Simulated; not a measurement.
In DFT-PBE+D3(BJ) with PAW potentials, Ba in the bcc (W type) structure (Im-3m) relaxes to a = 4.919 Å.

Electronic character: metallic (no gap).

The bulk modulus is 8.8 GPa. The relaxed-ion elastic constants in GPa are C11 = 12.5, C12 = 7.3, C44 = 11.0. The elastic constants imply a Debye temperature near 107 K.

Measured, for comparison: a (Å) 4.995 [static lattice; 0 K; as given in Gábor I. Csonka, John P. Perdew, Adrienn Ruzsinszky et al., Physical Review B (2009), arXiv:0903.4037] against 4.919; B₀ (GPa) 9.3 [static lattice; 0 K; as given in H. Levämäki, M. P. J. Punkkinen, K. Kokko et al., Physical Review B (2014), arXiv:1402.3671] against 8.8. The calculation is for a static lattice.

Symmetry was held in the PBE+D3(BJ) relaxation. The pairwise dispersion correction was not fitted to metals. As this level gives no gap, shear constants depend on the k-mesh and smearing (Fermi–Dirac, 0.1 eV here). Scalar-relativistic: spin–orbit coupling is off unless named, which matters more the heavier the elements.

Potentials: the later of the program's two PAW sets.
